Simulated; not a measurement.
## Grey tin (α-Sn): properties by level of theory

Reference values: lattice constant a 6.477 Å (measured, static lattice: zero-point anharmonic expansion removed; as tabulated in Mejia-Rodriguez and Trickey (2018), arXiv:1807.09216); bulk modulus 42.8 GPa (measured, 0 K value with the zero-point phonon effect removed; as tabulated in Mejia-Rodriguez and Trickey (2018), arXiv:1807.09216); band gap 0 eV (measured, temperature not stated, not corrected to a static lattice; as tabulated in Das et al. (2018), arXiv:1807.05623).

```csv
level (code),lattice parameter a (Å),bulk modulus (GPa),band gap (eV)
BLYP,…,27.9,0.00
RPBE,…,…,0.00
r²SCANh,6.542,…,0.00
```

**Question.** Some entries are withheld; supply them.

**Answer.** 
- BLYP, lattice parameter a (Å): 6.813
- RPBE, lattice parameter a (Å): 6.732
- RPBE, bulk modulus (GPa): 31.3
- r²SCANh, bulk modulus (GPa): 45.1

Differences from the reference values (errors of the level alone only where the reference is corrected to a static lattice):

```tsv
level	lattice constant a (%)	bulk modulus (%)
BLYP	+5.19	-35
RPBE	+3.94	-27
r²SCANh	+1.00	+5.4
```

Nearest: lattice constant a, r²SCANh; bulk modulus, not ranked (one source).

Computed values are for a static lattice. Levels without +SOC have no spin–orbit coupling; where heavier elements are present it shifts gaps, mostly down, and can invert bands. A gap of zero means that the bands touch or overlap; how far they overlap is not shown.  Band gaps are at the measured cell; r²SCANh's is at the level's own equilibrium cell. K meshes differ between the levels. The program's density-functional and Hartree–Fock values are scalar-relativistic unless marked +SOC, with PAW data made under PBE.

Caveats: the cell's volume is over a tenth larger than the measured one, an overestimate by the level itself (BLYP, RPBE). The program's density-functional and Hartree–Fock values are scalar-relativistic unless marked +SOC, with PAW data made under PBE.

Differences are worked out from the printed values.

The computed numbers hold no vibrational or temperature effects.
